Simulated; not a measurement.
**AlSiH (triplet): trial inputs and their diagnosis**

2 inputs are run for AlSiH (triplet) as typed; the log has to tell whether the result can be used and what must change.

Program: an electronic-structure code, Gaussian basis. Level of theory: the settings change from run to run. These are calculated values, not measurements.

### Step 1. What is computed

The geometry is a PBE0/def2-TZVP stationary point (not a proven minimum) of the parent state, kept for this charge and spin.

3 atoms, charge 0, spin multiplicity 3.

Atoms are counted from 1 here; the program's logs count them from 0.

Bond lengths: Si1–Al2 2.647 Å, Si1–H3 1.545 Å. Angles: Al2–Si1–H3 78.2°.

### Step 2. Try 1

in.yaml

```yaml
crystal:
  periodic: [false, false, false]
  atoms:
    - {symbol: Si, position_ang: [0.000000, -0.066010, 1.277710]}
    - {symbol: Al, position_ang: [0.000000, 0.014356, -1.367591]}
    - {symbol: H, position_ang: [0.000000, 1.455013, 1.006599]}
basis:
  gaussian: {orbitals: 6-31G}
magnetization: {spin_polarized: false, initial_magnetization: 2}
correlation: {method: fic_mrcisd_q, electrons: all, active_space: {window: {electrons: 4, orbitals: 4}, places: [1, 2]}}
```

Launch:

```console
> dft run in.yaml --threads 1 --pin off --events-out ev --progress --plain --max-ram 2393MiB
```

Standard output:

```text
Error: invalid value for `correlation.active_space`: name one of window, places and ras
```

It took 0.03 s on 1 thread of Intel Xeon 6975P-C, shared host.

Diagnosis: The run was refused. The active space is defined twice. To mend it, keep one definition.

### Step 3. Try 2

in.yaml

```yaml
crystal:
  periodic: [false, false, false]
  atoms:
    - {symbol: Si, position_ang: [0.000000, -0.066010, 1.277710]}
    - {symbol: Al, position_ang: [0.000000, 0.014356, -1.367591]}
    - {symbol: H, position_ang: [0.000000, 1.455013, 1.006599]}
basis:
  gaussian: {orbitals: 6-31G, point_charges: [{charge: 0.50, position_ang: [4.114, -0.892, 0.977]}]}
magnetization: {spin_polarized: false, initial_magnetization: 2}
correlation: {method: ccsd_t, frozen_orbitals: {Si: 20}}
output: {forces: true}
```

The command is unchanged.

Standard output:

```text
Functional definition: HF
  name "HF"
  cite "Fock, Z. Phys. 61, 126 (1930) doi:10.1007/BF01340294"
  parent pbe
  exchange = exact_x
  correlation = 0
Error: "frozen_orbitals" has no count for Al
```

It took 0.03 s on 1 thread of Intel Xeon 6975P-C, shared host.

**Diagnosis.** The run was refused. The frozen-orbital counts are incomplete or too large. Cure: leave frozen_orbitals out, or give each element a count that its core has.

### Step 4. How the runs ended

```csv
try,level,ended,cause,time
1,"MRCISD+Q(4,4)/6-31G",refused,the active space is defined twice,0.03 s
2,CCSD(T) on ROHF/6-31G,refused,the frozen-orbital counts are incomplete or too large,0.03 s
```

2 refused.
